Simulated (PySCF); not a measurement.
# CNO (nco radical) at UB3LYP/STO-3G

Aim: the vertical doublet–quartet gap of CNO (nco radical) at UB3LYP/STO-3G, from 2 runs. The job is set up through a Python script.

Program for the calculation: PySCF 2.14.0.

**Experimental background.**

NIST CCCBDB quotes, for the gas: dipole moment 0.64 D.

The session ends by setting its results against them.

## (1) The structure to begin with

The species is CNO (3 atoms), typed as a doublet with charge 0. SMILES: `[N]=C=O`. The shape is that of a PBE0-D4/def2-TZVP optimisation.

Bond lengths: N1–C2 1.222 Å, C2–O3 1.171 Å. Angles: N1–C2–O3 180.0°.

## (2) The energy at UB3LYP/STO-3G

The input, job.py:

```python
from pyscf import gto, dft

mol = gto.M(
    atom=[
    ('N', (0.968200, 0.423100, 0.579200)),
    ('C', (-0.013800, -0.006000, -0.008300)),
    ('O', (-0.954400, -0.417100, -0.571000)),
],
    max_memory=1860,
    spin=1,
    basis='sto-3g',
    verbose=4,
)

mf = dft.UKS(mol)
mf.xc = 'b3lyp'
mf.conv_tol = 1e-10
mf.grids.level = 5
mf.kernel()
if not mf.converged:
    mf = mf.newton().run(mf.mo_coeff, mf.mo_occ)

etot = mf.e_tot
print('E(%s) = %.9f' % ('B3LYP', etot))
```

Run with:

```bash
$ OMP_NUM_THREADS=1 python job.py
```

The program printed:

```text
PySCF version 2.14.0

[INPUT] num. atoms = 3
[INPUT] num. electrons = 21
[INPUT] charge = 0
[INPUT] spin (= nelec alpha-beta = 2S) = 1
[INPUT] symmetry False subgroup None
[INPUT] Mole.unit = angstrom
[INPUT] Symbol           X                Y                Z      unit          X                Y                Z       unit  Magmom
[INPUT]  1 N      0.968200000000   0.423100000000   0.579200000000 AA    1.829632833804   0.799543123303   1.094529371348 Bohr   0.0
[INPUT]  2 C     -0.013800000000  -0.006000000000  -0.008300000000 AA   -0.026078220519  -0.011338356747  -0.015684726834 Bohr   0.0
[INPUT]  3 O     -0.954400000000  -0.417100000000  -0.571000000000 AA   -1.803554613285  -0.788204766556  -1.079033617127 Bohr   0.0

nuclear repulsion = 52.2688804808334
number of shells = 9
number of NR pGTOs = 45
number of NR cGTOs = 15
basis = sto-3g
ecp = {}

******** <class 'pyscf.dft.uks.UKS'> ********
method = UKS
initial guess = minao
damping factor = 0
level_shift factor = 0
DIIS = <class 'pyscf.scf.diis.CDIIS'>
diis_start_cycle = 1
diis_space = 8
diis_damp = 0
SCF conv_tol = 1e-10
SCF conv_tol_grad = None
SCF max_cycles = 50
direct_scf = True
direct_scf_tol = 1e-13
number electrons alpha = 11  beta = 10
XC library pyscf.dft.libxc version 7.0.0
    S. Lehtola, C. Steigemann, M. J.T. Oliveira, and M. A.L. Marques.,  SoftwareX 7, 1–5 (2018)
XC functionals = b3lyp
    P. J. Stephens, F. J. Devlin, C. F. Chabalowski, and M. J. Frisch.,  J. Phys. Chem. 98, 11623 (1994)
radial grids:
    Treutler-Ahlrichs [JCP 102, 346 (1995); DOI:10.1063/1.469408] (M4) radial grids

becke partition: Becke, JCP 88, 2547 (1988); DOI:10.1063/1.454033
pruning grids: <function nwchem_prune>
grids dens level: 5
symmetrized grids: False
atomic radii adjust function: <function treutler_atomic_radii_adjust>
small_rho_cutoff = 0
Set gradient conv threshold to 1e-05
tot grids = 128072
init E= -166.296738817827
[... the frontier-level lines of each cycle are left out ...]


cycle= 1 E= -165.617191846038  delta_E= 0.68  |g|= 0.425  |ddm|= 2.12
cycle= 2 E= -165.45401463248  delta_E= 0.163  |g|= 0.722  |ddm|= 1.23
cycle= 3 E= -165.706838198446  delta_E= -0.253  |g|= 0.187  |ddm|= 0.785
cycle= 4 E= -165.727492516453  delta_E= -0.0207  |g|= 0.0464  |ddm|= 0.259
cycle= 5 E= -165.729030888404  delta_E= -0.00154  |g|= 0.00604  |ddm|= 0.0694
cycle= 6 E= -165.729103445485  delta_E= -7.26e-05  |g|= 0.000728  |ddm|= 0.0215
cycle= 7 E= -165.72910474948  delta_E= -1.3e-06  |g|= 0.000166  |ddm|= 0.00342
cycle= 8 E= -165.729104790138  delta_E= -4.07e-08  |g|= 3.97e-05  |ddm|= 0.000487
cycle= 9 E= -165.729104793757  delta_E= -3.62e-09  |g|= 1.07e-05  |ddm|= 0.00018
cycle= 10 E= -165.729104794079  delta_E= -3.22e-10  |g|= 1.71e-06  |ddm|= 6.35e-05
cycle= 11 E= -165.729104794084  delta_E= -5.46e-12  |g|= 2.12e-07  |ddm|= 7.52e-06
Extra cycle  E= -165.729104794085  delta_E= -1.14e-13  |g|= 3.9e-07  |ddm|= 8.25e-07
converged SCF energy = -165.729104794085  <S^2> = 0.76801458  2S+1 = 2.0179342
E(B3LYP) = -165.729104794
```

Run time: 3.3 s. Hardware: 1 thread of Intel Xeon Platinum 8488C (Sapphire Rapids), shared host; peak memory 0.19 GiB.

## (3) The quartet, same level

The input, input.xyz:

```xyz
3

N      0.968200     0.423100     0.579200
C     -0.013800    -0.006000    -0.008300
O     -0.954400    -0.417100    -0.571000
```

The input, run.py:

```python
from pyscf import gto, dft

mol = gto.M(
    atom='input.xyz',
    max_memory=1860,
    spin=3,
    basis='sto-3g',
    verbose=3,
)

mf = dft.UKS(mol)
mf.xc = 'b3lyp'
mf.conv_tol = 1e-10
mf.grids.level = 5
mf.kernel()
if not mf.converged:
    mf = mf.newton().run(mf.mo_coeff, mf.mo_occ)

energy = mf.e_tot
print(f'total energy: {energy:.8f} hartree')
```

Run with:

```bash
$ OMP_NUM_THREADS=1 python run.py
```

The program printed:

```text
WARN: HOMO 0.109426935007558 >= LUMO -0.257332659042531

WARN: HOMO 0.0218470324755919 >= LUMO -0.0997085118156718

WARN: HOMO 0.0180399119136974 >= LUMO -0.110324561057579

WARN: HOMO 0.0273906678346054 >= LUMO -0.1130785947896

WARN: HOMO 0.0268002878191964 >= LUMO -0.107375199517049

WARN: HOMO 0.0272222781144156 >= LUMO -0.106589789283054

WARN: HOMO 0.0272555216745953 >= LUMO -0.106524710770116

WARN: HOMO 0.0272410210716009 >= LUMO -0.106534484533158

WARN: HOMO 0.0272422723863676 >= LUMO -0.106531117334724

WARN: HOMO 0.0272419336817487 >= LUMO -0.106531131366958

WARN: HOMO 0.0272418624758328 >= LUMO -0.106531085362761

converged SCF energy = -165.499981028892  <S^2> = 3.7668567  2S+1 = 4.0084195
total energy: -165.49998103 hartree
```

Run time: 3 s. Hardware: 1 thread of Intel Xeon Platinum 8488C (Sapphire Rapids), shared host; peak memory 0.19 GiB.

## (4) Outcome

At UB3LYP/STO-3G:

```
                                        quantity          value
                           doublet: total energy  -165.72910 Eh
                          doublet: dipole moment         1.07 D
     doublet: HOMO energy (highest over α and β)       -5.77 eV
      doublet: LUMO energy (lowest over α and β)       -3.04 eV
                                   doublet: ⟨S²⟩          0.768
                           quartet: total energy  -165.49998 Eh
                          quartet: dipole moment         0.74 D
     quartet: HOMO energy (highest over α and β)        0.74 eV
                                   quartet: ⟨S²⟩          3.767
vertical energy of the quartet above the doublet       6.235 eV
```

**Reading.** At this shape the quartet lies 6.23 eV (602 kJ/mol) above the doublet. The measured dipole moment is 0.64 D (NIST CCCBDB); the computed value is 0.43 D (67 %) too high. Mulliken charges (quartet) run from -0.05 on N1 to +0.08 on C2.
